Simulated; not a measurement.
# H₂O (triplet): one geometry, many settings at distance H1–H2 along a hydrogen transfer = 0.960 Å

What do other methods and options give for H₂O (triplet) at this geometry, and how long do they take?

Program: an electronic-structure code, Gaussian basis. Level of theory: the settings change from run to run. These are calculated values, not measurements.

11 further runs of the same task are left out: 1 for a mislabelled method, 9 that didn't finish, 1 set aside as unsound or not needed.

## 1. The geometry

The geometry derives from fragments relaxed apart (PBE0/def2-TZVP) and kept rigid, so it is no stationary point. A hydrogen atom is moved between rigid fragments.

3 atoms, charge 0, spin multiplicity 3.

Atoms are counted from 1 here; the program's logs count them from 0.

No contacts short enough for the rule that draws bonds.

## 2. BCCD/6-31++G**

in.yaml

```yaml
crystal:
  periodic: [false, false, false]
  atoms:
    - {symbol: H, position_ang: [0.000000, 0.000000, -1.065333]}
    - {symbol: H, position_ang: [0.000000, 0.000000, -0.105333]}
    - {symbol: O, position_ang: [0.000000, 0.000000, 1.170667]}
basis:
  gaussian: {orbitals: "6-31++G**"}
magnetization: {spin_polarized: true, initial_magnetization: 2}
hamiltonian: {xc: {name: r2SCAN}}
correlation: {method: bccd, electrons: all, diis_vectors: 12}
```

Started as:

```console
dft run in.yaml --threads 1 --pin off --events-out ev --progress --plain --max-ram 2393MiB
```

Standard output, cut to the lines that bear on the results:

```text
Functional definition: r2SCAN
  name "r2SCAN"
  cite "Furness, Kaplan, Ning, Perdew & Sun, J. Phys. Chem. Lett. 11, 8208 (2020) doi:10.1021/acs.jpclett.0c02405"
  cite "Furness, Kaplan, Ning, Perdew & Sun, J. Phys. Chem. Lett. 11, 9248 (2020) doi:10.1021/acs.jpclett.0c03077"
  parent r2scan
[...]
281 factors; integrals over basis functions are off by at most 1.5e-3 eV
[...]
mean field -2073.26019566 eV, -76.1909068844 hartree, gradient 2.8e-6 eV, S^2 2.016735; 2 other end points of the search recorded, 0 dependent functions left out
reference -2064.03497461 eV, -75.8518862638 hartree; 6, 4 occupied and 25, 27 virtual orbitals, 281 factors
second order -4.43441030 eV of doubles, -0.19535158 eV of singles
cycle   1  -4.82086125 eV  change   -1.9e-1 eV  update   4.7e-2
[...]
cycle  11  -5.00387923 eV  change    1.2e-6 eV  update   9.7e-6
Total energy: -2069.03885384 eV, -76.0357754338 hartree
```

Run time: 1.4 s. Hardware: 1 thread of Arm Neoverse V2, shared host.

From the report: ⟨S²⟩ of the determinant 2.017 (pure triplet: 2.00); correlation -5.0039 eV; largest double amplitude 0.07.

## 3. CCSD(T) on ROHF/cc-pVTZ

in.yaml

```yaml
crystal:
  periodic: [false, false, false]
  atoms:
    - {symbol: H, position_ang: [0.000000, 0.000000, -1.065333]}
    - {symbol: H, position_ang: [0.000000, 0.000000, -0.105333]}
    - {symbol: O, position_ang: [0.000000, 0.000000, 1.170667]}
basis:
  gaussian: {orbitals: cc-pVTZ}
magnetization: {spin_polarized: false, initial_magnetization: 2}
hamiltonian: {pseudopotentials: {relativity: none}}
correlation: {method: ccsd_t, electrons: outside_noble_gas}
```

Same command.

Standard output, cut to the lines that bear on the results:

```text
Functional definition: HF
  name "HF"
  cite "Fock, Z. Phys. 61, 126 (1930) doi:10.1007/BF01340294"
  parent pbe
[...]
334 factors; integrals over basis functions are off by at most 1.3e-3 eV
[...]
mean field -2064.63185398 eV, -75.8738211761 hartree, gradient 1.2e-6 eV, S^2 2.000000; 9 other end points of the search recorded, 0 dependent functions left out
[...]
determinant -2064.63185398 eV, -75.8738211761 hartree, with singles and doubles -2071.17844273 eV, -76.1144038752 hartree
determinant -2064.12652171 eV, -75.8552505575 hartree, with singles and doubles -2069.98416483 eV, -76.0705149717 hartree
1 core orbitals not correlated: weight in the atoms' cores, before any rotation towards them, 1.000 or more for the frozen orbitals, at most 0.000 for the correlated occupied ones
reference -2064.63185398 eV, -75.8738211761 hartree; 5, 3 occupied and 52, 54 virtual orbitals, 334 factors
second order -5.51339380 eV of doubles, -0.22961695 eV of singles
cycle   1  -6.47611748 eV  change   -7.4e-1 eV  update   1.9e-2
[...]
cycle   9  -6.51383412 eV  change   -5.6e-6 eV  update   8.1e-6
perturbative correction -0.15759435 eV, -0.0057914854 hartree
Total energy: -2071.30328245 eV, -76.1189916502 hartree
```

It took 1.6 s on 1 thread of Arm Neoverse V2, shared host.

From the report: correlation -6.6714 eV; T1 0.054; largest double amplitude 0.08.

## 4. CCSDT on UHF/def2-mTZVP

in.yaml

```yaml
crystal:
  periodic: [false, false, false]
  atoms:
    - {symbol: H, position_ang: [0.000000, 0.000000, -1.065333]}
    - {symbol: H, position_ang: [0.000000, 0.000000, -0.105333]}
    - {symbol: O, position_ang: [0.000000, 0.000000, 1.170667]}
basis:
  gaussian: {orbitals: def2-mTZVP}
magnetization: {spin_polarized: true, initial_magnetization: 2}
correlation: {method: ccsdt, electrons: outside_noble_gas}
```

Same command.

Standard output, cut to the lines that bear on the results:

```text
Functional definition: HF
  name "HF"
  cite "Fock, Z. Phys. 61, 126 (1930) doi:10.1007/BF01340294"
  parent pbe
[...]
436 factors; integrals over basis functions are off by at most 2.1e-7 eV
[...]
mean field -2065.08608759 eV, -75.8905139534 hartree, gradient 1.6e-6 eV, S^2 2.073386; 8 other end points of the search recorded, 0 dependent functions left out
determinant -2065.08608759 eV, -75.8905139534 hartree, with singles and doubles -2069.83916641 eV, -76.0651863780 hartree
determinant -2064.21644637 eV, -75.8585552279 hartree, with singles and doubles -2068.44756957 eV, -76.0140461376 hartree
1 core orbitals not correlated: weight in the atoms' cores, before any rotation towards them, 1.000 or more for the frozen orbitals, at most 0.000 for the correlated occupied ones
reference -2065.08608759 eV, -75.8905139534 hartree; 5, 3 occupied and 24, 26 virtual orbitals, 436 factors
second order -4.04717772 eV of doubles, -0.00000000 eV of singles
cycle   1  -4.44664024 eV  change   -4.0e-1 eV  update   6.5e-2
[...]
cycle  16  -4.89116867 eV  change   -1.1e-7 eV  update   6.0e-7
Total energy: -2069.97725626 eV, -76.0702610867 hartree
```

Run time: 1.9 s. Hardware: 1 thread of Arm Neoverse V2, shared host.

From the report: ⟨S²⟩ of the determinant 2.073 (pure triplet: 2.00); correlation -4.8912 eV; T1 0.030; largest double amplitude 0.07.

## 5. CASSCF(2,10)/def2-SVP

in.yaml

```yaml
crystal:
  periodic: [false, false, false]
  atoms:
    - {symbol: H, position_ang: [0.000000, 0.000000, -1.065333]}
    - {symbol: H, position_ang: [0.000000, 0.000000, -0.105333]}
    - {symbol: O, position_ang: [0.000000, 0.000000, 1.170667]}
basis:
  gaussian: {orbitals: def2-SVP}
magnetization: {spin_polarized: false, initial_magnetization: 2}
correlation: {active_space: {window: {electrons: 2, orbitals: 10}, states: [{multiplicity: 3, weights: [0.5, 0.5, 1, 0.5]}]}}
```

Launched as before.

Standard output:

```text
Functional definition: HF
  name "HF"
  cite "Fock, Z. Phys. 61, 126 (1930) doi:10.1007/BF01340294"
  parent pbe
  exchange = exact_x
  correlation = 0
354 factors; integrals over basis functions are off by at most 1.7e-7 eV
mean field evaluation 1: about -2061.2800 eV, gradient 9.6e0 eV
mean field evaluation 2: about -2061.2802 eV, gradient 9.6e0 eV
mean field evaluation 4: about -2061.9171 eV, gradient 1.6e0 eV
mean field evaluation 8: about -2062.0844 eV, gradient 3.3e-1 eV
mean field evaluation 16: about -2062.0886 eV, gradient 6.2e-2 eV
mean field evaluation 32: about -2061.6240 eV, gradient 5.8e-1 eV
mean field evaluation 64: about -2061.5868 eV, gradient 1.2e-2 eV
mean field -2062.08859006 eV, -75.7803579508 hartree, gradient 4.6e-6 eV, S^2 2.000000; 9 other end points of the search recorded, 0 dependent functions left out
reference -2062.08859006 eV, -75.7803579508 hartree; 6, 4 occupied and 18, 20 virtual orbitals, 354 factors
state -2061.49603370 eV, -75.7585819063 hartree
state -2049.61278954 eV, -75.3218807381 hartree
state -2048.51580648 eV, -75.2815673541 hartree
state -2043.70709796 eV, -75.1048505756 hartree
Total energy: -2050.36950683 eV, -75.3496895856 hartree
```

Wall time 2.2 s (1 thread of Arm Neoverse V2, shared host).

From the report: 100 determinants; active occupations (of the averaged states) 0.60, 0.60, 0.60, 0.20, 0.00, 0.00, 0.00, 0.00, 0.00, 0.00.

## 6. All runs side by side

| level | correlated | functions | energy (eV) | time |
| --- | --- | --- | --- | --- |
| BCCD/6-31++G** (on r2SCAN orbitals) | all | 31 | -2069.0389 | 1.4 s |
| CCSD(T) on ROHF/cc-pVTZ | outside noble gas | 58 | -2071.3033 | 1.6 s |
| CCSDT on UHF/def2-mTZVP | outside noble gas | 30 | -2069.9773 | 1.9 s |
| CASSCF(2,10)/def2-SVP (mean of several states) |  | 24 | -2050.3695 | 2.2 s |

## 7. Summary of results

| quantity | value |
| --- | --- |
| runs | 4 |
| quickest | BCCD/6-31++G** (on r2SCAN orbitals), 1.4 s |
| slowest | CASSCF(2,10)/def2-SVP (mean of several states), 2.2 s |

**Reading.** Total energies in different bases, with other cores or another treatment of relativity can't be set against each other. The times lie within a factor of two.
